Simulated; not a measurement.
# SiOF (doublet): one geometry, many settings at a displaced geometry (v1)

Aim: run SiOF (doublet) at one geometry under a spread of methods and options, and see what each costs and gives.

Method: the settings change from run to run; program: unnamed code, Gaussian basis.

23 further runs of the same task are left out: 4 for a known fault of the program, 8 that didn't finish, 11 set aside as unsound or not needed.

## 1. The system

The geometry is a PBE0/def2-TZVP stationary point (not a proven minimum) with its atoms shifted at random (size 0.040 Å).

3 atoms, charge 0, spin multiplicity 2.

Atoms are counted from 1 here; the program's logs count them from 0.

Bond lengths: F1–Si2 1.590 Å, Si2–O3 1.531 Å. Angles: F1–Si2–O3 130.3°.

## 2. HF/cc-pVDZ

in.yaml

```yaml
crystal:
  periodic: [false, false, false]
  atoms:
    - {symbol: F, position_ang: [-0.011583, -0.283350, 1.365084]}
    - {symbol: Si, position_ang: [-0.012416, 0.362960, -0.087712]}
    - {symbol: O, position_ang: [0.035548, -0.300681, -1.466991]}
basis:
  gaussian: {orbitals: cc-pVDZ}
magnetization: {spin_polarized: false, initial_magnetization: 1}
hamiltonian: {xc: hf}
scf: {lower_state_search: off}
output: {orbitals: {seedname: orbitals}}
```

The run is started by

```
> dft run in.yaml --threads 1 --pin off --events-out ev --progress --plain --max-ram 2393MiB
```

Log:

```text
Functional definition: HF
  name "HF"
  cite "Fock, Z. Phys. 61, 126 (1930) doi:10.1007/BF01340294"
  parent pbe
  exchange = exact_x
  correlation = 0
these checks for a lower state are left out or cut short: stability, starts, cluster_reference, orbital_swaps, neighbouring_geometries, increment
443 factors; integrals over basis functions are off by at most 5.2e-4 eV
mean field evaluation 1: about -12600.5036 eV, gradient 4.5e1 eV
mean field evaluation 2: about -12600.5481 eV, gradient 4.5e1 eV
mean field evaluation 4: about -12604.9880 eV, gradient 7.0e0 eV
mean field evaluation 8: about -12605.1568 eV, gradient 1.1e0 eV
mean field evaluation 16: about -12605.1894 eV, gradient 1.4e-6 eV
mean field -12605.18943651 eV, -463.2321676875 hartree, gradient 1.4e-6 eV, S^2 0.750000; 0 other end points of the search recorded, 0 dependent functions left out
reference -12605.18943651 eV, -463.2321676875 hartree; 16, 15 occupied and 30, 31 virtual orbitals, 443 factors
Total energy: -12605.18943651 eV, -463.2321676875 hartree
Checks for a lower state left out: stability, starts, cluster_reference, orbital_swaps, neighbouring_geometries, increment
```

Wall time 0.24 s (1 thread of Arm Neoverse V1, shared host).

## 3. CCSD(T) on UHF/cc-pVDZ

in.yaml

```yaml
crystal:
  periodic: [false, false, false]
  atoms:
    - {symbol: F, position_ang: [-0.011583, -0.283350, 1.365084]}
    - {symbol: Si, position_ang: [-0.012416, 0.362960, -0.087712]}
    - {symbol: O, position_ang: [0.035548, -0.300681, -1.466991]}
basis:
  gaussian: {orbitals: cc-pVDZ, point_charges: [{charge: 1.00, position_ang: [3.834, 0.393, 0.778]}]}
magnetization: {spin_polarized: true, initial_magnetization: 1}
correlation: {method: ccsd_t, electrons: outside_noble_gas}
```

The command is unchanged.

Log:

```text
Functional definition: HF
  name "HF"
  cite "Fock, Z. Phys. 61, 126 (1930) doi:10.1007/BF01340294"
  parent pbe
  exchange = exact_x
  correlation = 0
443 factors; integrals over basis functions are off by at most 5.8e-4 eV
mean field evaluation 1: about -12600.4043 eV, gradient 3.2e1 eV
mean field evaluation 2: about -12600.4519 eV, gradient 3.2e1 eV
mean field evaluation 4: about -12604.9082 eV, gradient 3.4e0 eV
mean field evaluation 8: about -12605.0221 eV, gradient 5.6e-1 eV
mean field evaluation 16: about -12605.0304 eV, gradient 2.5e-6 eV
mean field evaluation 32: about -12604.9243 eV, gradient 7.8e-1 eV
mean field evaluation 64: about -12605.0295 eV, gradient 1.6e-1 eV
mean field evaluation 96: about -12603.4388 eV, gradient 2.3e-4 eV
mean field evaluation 128: about -12602.4457 eV, gradient 7.5e-3 eV
mean field evaluation 160: about -12601.7992 eV, gradient 9.8e0 eV
mean field evaluation 192: about -12603.4380 eV, gradient 2.9e-1 eV
mean field evaluation 224: about -12604.3688 eV, gradient 2.6e0 eV
mean field evaluation 256: about -12600.6091 eV, gradient 3.2e-2 eV
mean field evaluation 288: about -12601.0680 eV, gradient 1.6e-1 eV
mean field -12605.03042811 eV, -463.2263242367 hartree, gradient 5.1e-6 eV, S^2 0.769386; 8 other end points of the search recorded, 0 dependent functions left out
determinant -12605.03042811 eV, -463.2263242367 hartree, with singles and doubles -12617.54765839 eV, -463.6863239648 hartree
determinant -12603.43884888 eV, -463.1678347788 hartree, with singles and doubles -12615.09355154 eV, -463.5961372014 hartree
determinant -12602.44566144 eV, -463.1313358134 hartree, with singles and doubles -12613.45849346 eV, -463.5360499255 hartree
7 core orbitals not correlated: weight in the atoms' cores, before any rotation towards them, 1.000 or more for the frozen orbitals, at most 0.000 for the correlated occupied ones
reference -12605.03042811 eV, -463.2263242367 hartree; 9, 8 occupied and 30, 31 virtual orbitals, 443 factors
second order -12.46621016 eV of doubles, -0.00000000 eV of singles
cycle   1  -12.51856644 eV  change   -1.3e-3 eV  update   2.1e-3
cycle   2  -12.51851475 eV  change    5.2e-5 eV  update   1.7e-3
cycle   3  -12.51837341 eV  change    1.4e-4 eV  update   1.2e-3
cycle   4  -12.51943740 eV  change   -1.1e-3 eV  update   5.3e-4
cycle   5  -12.51984096 eV  change   -4.0e-4 eV  update   2.8e-4
cycle   6  -12.51932415 eV  change    5.2e-4 eV  update   1.2e-4
cycle   7  -12.51932774 eV  change   -3.6e-6 eV  update   5.4e-5
cycle   8  -12.51928113 eV  change    4.7e-5 eV  update   1.6e-5
cycle   9  -12.51927651 eV  change    4.6e-6 eV  update   8.7e-6
perturbative correction -0.39349652 eV, -0.0144607303 hartree
Total energy: -12617.94320115 eV, -463.7008598930 hartree
```

Wall time 4.6 s (1 thread of Arm Neoverse V1, shared host).

From the report: ⟨S²⟩ of the determinant 0.769 (pure doublet: 0.75); correlation -12.9128 eV; T1 0.026; largest double amplitude 0.07.

## 4. CCSDT(Q)/6-31G

in.yaml

```yaml
crystal:
  periodic: [false, false, false]
  atoms:
    - {symbol: F, position_ang: [-0.011583, -0.283350, 1.365084]}
    - {symbol: Si, position_ang: [-0.012416, 0.362960, -0.087712]}
    - {symbol: O, position_ang: [0.035548, -0.300681, -1.466991]}
basis:
  gaussian: {orbitals: 6-31G}
magnetization: {spin_polarized: false, initial_magnetization: 1}
hamiltonian: {xc: {name: PBE}}
correlation: {method: ccsdt_q, electrons: valence, diis_vectors: 1}
```

The command is unchanged.

Log:

```text
Functional definition: PBE
  name "PBE"
  cite "Perdew, Burke & Ernzerhof, Phys. Rev. Lett. 77, 3865 (1996) doi:10.1103/PhysRevLett.77.3865"
  parent pbe
  parameter kappa = 0.804
  parameter beta = 0.06672455060314922
  exchange = pbe_x(kappa = kappa, mu = beta*pi^2/3)
  correlation = pbe_c(beta = beta)
564 factors; integrals over basis functions are off by at most 6.0e-8 eV
mean field evaluation 1: about -12618.4147 eV, gradient 7.2e1 eV
mean field evaluation 2: about -12618.4092 eV, gradient 7.2e1 eV
mean field evaluation 4: about -12608.6997 eV, gradient 9.8e1 eV
mean field evaluation 8: about -12629.6980 eV, gradient 3.6e0 eV
mean field evaluation 16: about -12629.7234 eV, gradient 8.9e-4 eV
mean field evaluation 32: about -12570.8919 eV, gradient 7.2e1 eV
mean field -12629.72342207 eV, -464.1337750272 hartree, gradient 1.1e-6 eV, S^2 0.750000; 0 other end points of the search recorded, 0 dependent functions left out
mean field evaluation 64: about -12599.8590 eV, gradient 1.1e1 eV
mean field evaluation 96: about -12600.0457 eV, gradient 2.0e-1 eV
7 core orbitals not correlated: weight in the atoms' cores, before any rotation towards them, 1.000 or more for the frozen orbitals, at most 0.000 for the correlated occupied ones
reference -12600.34369846 eV, -463.0540900987 hartree; 9, 8 occupied and 15, 16 virtual orbitals, 564 factors
second order -9.90841620 eV of doubles, -0.95520265 eV of singles
cycle   1  -8.34439736 eV  change     2.4e0 eV  update   2.3e-1
cycle   2  -9.47315037 eV  change    -1.1e0 eV  update   2.1e-1
cycle   3  -9.67576789 eV  change   -2.0e-1 eV  update   2.3e-2
cycle   4  -9.70339899 eV  change   -2.8e-2 eV  update   1.3e-2
cycle   5  -9.71436357 eV  change   -1.1e-2 eV  update   9.7e-3
cycle   6  -9.73557349 eV  change   -2.1e-2 eV  update   6.1e-3
cycle   7  -9.73402608 eV  change    1.5e-3 eV  update   4.6e-3
cycle   8  -9.74512890 eV  change   -1.1e-2 eV  update   3.3e-3
cycle   9  -9.74216498 eV  change    3.0e-3 eV  update   2.6e-3
cycle  10  -9.74730067 eV  change   -5.1e-3 eV  update   1.9e-3
cycle  11  -9.74557286 eV  change    1.7e-3 eV  update   1.5e-3
cycle  12  -9.74872023 eV  change   -3.1e-3 eV  update   1.1e-3
cycle  13  -9.74754195 eV  change    1.2e-3 eV  update   9.2e-4
cycle  14  -9.74913814 eV  change   -1.6e-3 eV  update   7.1e-4
cycle  15  -9.74835789 eV  change    7.8e-4 eV  update   5.6e-4
cycle  16  -9.74943486 eV  change   -1.1e-3 eV  update   4.6e-4
cycle  17  -9.74897228 eV  change    4.6e-4 eV  update   3.6e-4
cycle  18  -9.74955887 eV  change   -5.9e-4 eV  update   2.9e-4
cycle  19  -9.74921728 eV  change    3.4e-4 eV  update   2.3e-4
cycle  20  -9.74962582 eV  change   -4.1e-4 eV  update   1.9e-4
cycle  21  -9.74943445 eV  change    1.9e-4 eV  update   1.5e-4
cycle  22  -9.74967250 eV  change   -2.4e-4 eV  update   1.3e-4
cycle  23  -9.74952132 eV  change    1.5e-4 eV  update   1.0e-4
cycle  24  -9.74968545 eV  change   -1.6e-4 eV  update   8.5e-5
cycle  25  -9.74960335 eV  change    8.2e-5 eV  update   6.7e-5
cycle  26  -9.74970570 eV  change   -1.0e-4 eV  update   5.7e-5
cycle  27  -9.74963808 eV  change    6.8e-5 eV  update   4.5e-5
cycle  28  -9.74970627 eV  change   -6.8e-5 eV  update   3.9e-5
cycle  29  -9.74967016 eV  change    3.6e-5 eV  update   3.0e-5
cycle  30  -9.74971570 eV  change   -4.6e-5 eV  update   2.6e-5
cycle  31  -9.74968523 eV  change    3.0e-5 eV  update   2.1e-5
cycle  32  -9.74971427 eV  change   -2.9e-5 eV  update   1.8e-5
cycle  33  -9.74969804 eV  change    1.6e-5 eV  update   1.4e-5
cycle  34  -9.74971879 eV  change   -2.1e-5 eV  update   1.2e-5
cycle  35  -9.74970487 eV  change    1.4e-5 eV  update   9.6e-6
cycle  36  -9.74971754 eV  change   -1.3e-5 eV  update   8.2e-6
cycle  37  -9.74971017 eV  change    7.4e-6 eV  update   6.5e-6
cycle  38  -9.74971977 eV  change   -9.6e-6 eV  update   5.6e-6
cycle  39  -9.74971333 eV  change    6.4e-6 eV  update   4.5e-6
cycle  40  -9.74971890 eV  change   -5.6e-6 eV  update   3.9e-6
cycle  41  -9.74971552 eV  change    3.4e-6 eV  update   3.1e-6
cycle  42  -9.74971995 eV  change   -4.4e-6 eV  update   2.7e-6
cycle  43  -9.74971703 eV  change    2.9e-6 eV  update   2.1e-6
cycle  44  -9.74971952 eV  change   -2.5e-6 eV  update   1.8e-6
cycle  45  -9.74971792 eV  change    1.6e-6 eV  update   1.5e-6
perturbative correction -0.07887933 eV, -0.0028987618 hartree
Total energy: -12610.17229571 eV, -463.4152843854 hartree
```

It took 17 s on 1 thread of Arm Neoverse V1, shared host; peak memory 0.33 GiB.

From the report: correlation -9.8286 eV; T1 0.024; largest double amplitude 0.09. The orbitals are Kohn-Sham ones, so correlation energy and T1 don't compare with those on Hartree-Fock orbitals.

## 5. BCCD on UHF/cc-pVDZ

in.yaml

```yaml
crystal:
  periodic: [false, false, false]
  atoms:
    - {symbol: F, position_ang: [-0.011583, -0.283350, 1.365084]}
    - {symbol: Si, position_ang: [-0.012416, 0.362960, -0.087712]}
    - {symbol: O, position_ang: [0.035548, -0.300681, -1.466991]}
basis:
  gaussian: {orbitals: cc-pVDZ}
magnetization: {spin_polarized: true, initial_magnetization: 1}
correlation: {method: bccd, electrons: valence}
scf: {lower_state_search: light}
output: {forces: true}
```

Same command.

Log:

```text
Functional definition: HF
  name "HF"
  cite "Fock, Z. Phys. 61, 126 (1930) doi:10.1007/BF01340294"
  parent pbe
  exchange = exact_x
  correlation = 0
443 factors; integrals over basis functions are off by at most 5.2e-4 eV
mean field evaluation 1: about -12600.5291 eV, gradient 3.3e1 eV
mean field evaluation 2: about -12600.5752 eV, gradient 3.3e1 eV
mean field evaluation 4: about -12605.1766 eV, gradient 3.3e0 eV
mean field evaluation 8: about -12605.2890 eV, gradient 5.4e-1 eV
mean field evaluation 16: about -12605.2959 eV, gradient 1.9e-6 eV
mean field evaluation 32: about -12603.5178 eV, gradient 2.0e-1 eV
mean field evaluation 64: about -12603.1666 eV, gradient 1.0e1 eV
mean field evaluation 96: about -12598.2982 eV, gradient 2.2e1 eV
mean field evaluation 128: about -12600.5798 eV, gradient 5.8e-1 eV
mean field evaluation 160: about -12600.1111 eV, gradient 1.5e1 eV
mean field evaluation 192: about -12598.5814 eV, gradient 1.8e1 eV
mean field evaluation 224: about -12602.3048 eV, gradient 5.7e-1 eV
mean field evaluation 256: about -12600.6022 eV, gradient 8.2e-4 eV
mean field evaluation 288: about -12600.9118 eV, gradient 6.3e-1 eV
mean field evaluation 320: about -12605.2530 eV, gradient 8.2e-1 eV
mean field evaluation 352: about -12604.6772 eV, gradient 3.4e0 eV
mean field -12605.29587683 eV, -463.2360792973 hartree, gradient 2.7e-6 eV, S^2 0.766242; 9 other end points of the search recorded, 0 dependent functions left out
determinant -12605.29587683 eV, -463.2360792973 hartree, with singles and doubles -12617.73261741 eV, -463.6931210834 hartree
determinant -12603.51830118 eV, -463.1707545970 hartree, with singles and doubles -12615.13043914 eV, -463.5974927959 hartree
determinant -12602.34630930 eV, -463.1276846898 hartree, with singles and doubles -12613.44211484 eV, -463.5354480221 hartree
7 core orbitals not correlated: weight in the atoms' cores, before any rotation towards them, 1.000 or more for the frozen orbitals, at most 0.000 for the correlated occupied ones
reference -12605.29587683 eV, -463.2360792973 hartree; 9, 8 occupied and 30, 31 virtual orbitals, 443 factors
second order -12.37954103 eV of doubles, -0.00000000 eV of singles
cycle   1  -12.34987364 eV  change    8.7e-2 eV  update   2.8e-2
cycle   2  -12.36820279 eV  change   -1.8e-2 eV  update   1.2e-2
cycle   3  -12.37465351 eV  change   -6.5e-3 eV  update   3.6e-3
cycle   4  -12.37108545 eV  change    3.6e-3 eV  update   1.3e-3
cycle   5  -12.37068981 eV  change    4.0e-4 eV  update   8.1e-4
cycle   6  -12.37152219 eV  change   -8.3e-4 eV  update   5.2e-4
cycle   7  -12.37118460 eV  change    3.4e-4 eV  update   3.0e-4
cycle   8  -12.37127530 eV  change   -9.1e-5 eV  update   1.2e-4
cycle   9  -12.37119373 eV  change    8.2e-5 eV  update   6.0e-5
cycle  10  -12.37122851 eV  change   -3.5e-5 eV  update   2.7e-5
cycle  11  -12.37121846 eV  change    1.0e-5 eV  update   1.0e-5
cycle  12  -12.37122641 eV  change   -7.9e-6 eV  update   4.6e-6
cycle  13  -12.37122476 eV  change    1.6e-6 eV  update   2.4e-6
cycle  14  -12.37122468 eV  change    8.0e-8 eV  update   1.5e-6
cycle  15  -12.37122504 eV  change   -3.5e-7 eV  update   8.7e-7
cycle  16  -12.37122511 eV  change   -7.4e-8 eV  update   3.6e-7
the calculation of the forces begins
Total energy: -12617.66710194 eV, -463.6907134345 hartree
Atom 0 at    -0.011583    -0.283350     1.365084 Å, force     0.007493    -0.912655     1.666496 eV/Å
Atom 1 at    -0.012416     0.362960    -0.087712 Å, force    -0.047207     1.547263    -0.722502 eV/Å
Atom 2 at     0.035548    -0.300681    -1.466991 Å, force     0.039713    -0.634608    -0.943994 eV/Å
Dipole moment:    -0.018305     0.322755     0.364755 e Å
```

Wall time 9 s (1 thread of Arm Neoverse V1, shared host).

From the report: ⟨S²⟩ of the determinant 0.766 (pure doublet: 0.75); correlation -12.3712 eV; largest double amplitude 0.06.

## 6. All runs side by side

Where basis and cores are those of an earlier UCCSDT(Q)/cc-pVDZ run (-12618.1977 eV), and the state is the same kind, the miss against it is given.

```csv
level,correlated,functions,energy (eV),from UCCSDT(Q) (meV),time
HF/cc-pVDZ,,46,-12605.1894,13008.3,0.24 s
CCSD(T) on UHF/cc-pVDZ (beside a point charge),outside noble gas,46,-12617.9432,,4.6 s
CCSDT(Q)/6-31G (on PBE orbitals),valence,31,-12610.1723,,17 s
BCCD on UHF/cc-pVDZ,valence,46,-12617.6671,530.6,9 s
```

## 7. Outcome

```
quantity                                   value
    runs                                       4
quickest                      HF/cc-pVDZ, 0.24 s
 slowest  CCSDT(Q)/6-31G (on PBE orbitals), 17 s
```

What this shows: Total energies in different bases, with other cores or another treatment of relativity can't be set against each other. CCSDT(Q)/6-31G (on PBE orbitals) took 71 times as long as HF/cc-pVDZ; the jobs differ in more than the method. Hartree-Fock, CASSCF and CASCI lack dynamic correlation by design.
